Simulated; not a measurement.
PtS2 (CdI2 type, P-3m1), plane-wave PAW r²SCAN+D4, all energies at zero smearing, with the estimated change up to a 700 eV cutoff added, with one set of potentials and settings (totals compare only within such a set). Cell of 3 atoms (1 Pt, 2 S): -14350.224 eV.

```csv
element,reference phase,E (eV/atom)
Pt,"Fm-3m, 1 atoms in the cell",-12537.0380
S,"P2/c, 32 atoms in the cell",-905.9104
```

Formation energy per atom, worked out: (-14350.224 − 1×(-12537.0380) − 2×(-905.9104))/3 = -0.455 eV/atom (-44 kJ per mol of atoms), at 0 K, without zero-point energy or fitted corrections.

Measured, for comparison: ΔH_f (eV/atom) -0.38 [room temperature; 298 K; as given in Yubo Zhang, Daniil A. Kitchaev, Julia Yang et al., npj Computational Materials (2018), doi:10.1038/s41524-018-0065-z] against -0.46. The calculation is for a static lattice.

Symmetry was held in the r²SCAN+D4 relaxation. No spin polarisation was allowed. The references are the lowest solids computed at this level, not always the standard phases. Spin–orbit coupling is left out wherever it is not named.

Potentials: the later of the program's two PAW sets.
